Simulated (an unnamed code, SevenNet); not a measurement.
## Zinc-blende AlP, formation enthalpy

Reference value: -0.852 ± 0.01 eV/atom (measured, 298 K, copied from a table, unchecked, no zero-point or thermal correction; as tabulated in Wang et al. (2021), doi:10.1038/s41598-021-94550-5).

| level (code) | value (eV/atom) |
|---|---|
| SevenNet-0 (SevenNet) | ? |
| LDA (unnamed code) | -0.603 |
| PBE (unnamed code) | -0.633 |
| PBE-D4 (unnamed code) | -0.587 |
| PBE0 (unnamed code) | -0.750 |

Question: Complete the blanks.

Answer: 
- SevenNet-0 (SevenNet), value (eV/atom): -0.653

Differences against the reference: SevenNet-0 +0.199 eV/atom, LDA +0.249 eV/atom, PBE +0.219 eV/atom, PBE-D4 +0.265 eV/atom, PBE0 +0.102 eV/atom.

Leaving aside SevenNet-0, which is a machine-learned potential trained on PBE and PBE+U energies: Closest of these to the reference: PBE0 (+0.102 eV/atom). PBE-D4 (+0.265 eV/atom) lies farthest from it. Within 0.3 eV/atom: LDA, PBE, PBE-D4, PBE0. The least costly first-principles kind among them: DFT without exact exchange (LDA, PBE, PBE-D4). All 4 levels lie above the reference.

The reference has no zero-point or thermal correction, while the calculations are for a static lattice, so the differences are not the levels' errors alone.  SevenNet-0, LDA, PBE, PBE-D4, PBE0: phosphorus is taken as black P, while thermochemical tables mostly take the less stable white P. That alone makes tabulated formation enthalpies more negative than these values, so part of each difference is this offset, and the order of closeness doesn't rank the levels' accuracy. PBE0: the value rests on fcc Al as a reference, and hybrids on metals are sensitive to the k mesh and can open a false gap. Values are at the level's own relaxed cell; PBE0 at the PBEsol cell. The unnamed code's density-functional and Hartree–Fock values are scalar-relativistic unless marked +SOC, with PAW data made under PBE.

Machine-learned potentials (SevenNet-0) are trained on DFT data, which may include these solids.

Differences are worked out from the printed values.

The unnamed code is a first-principles code.
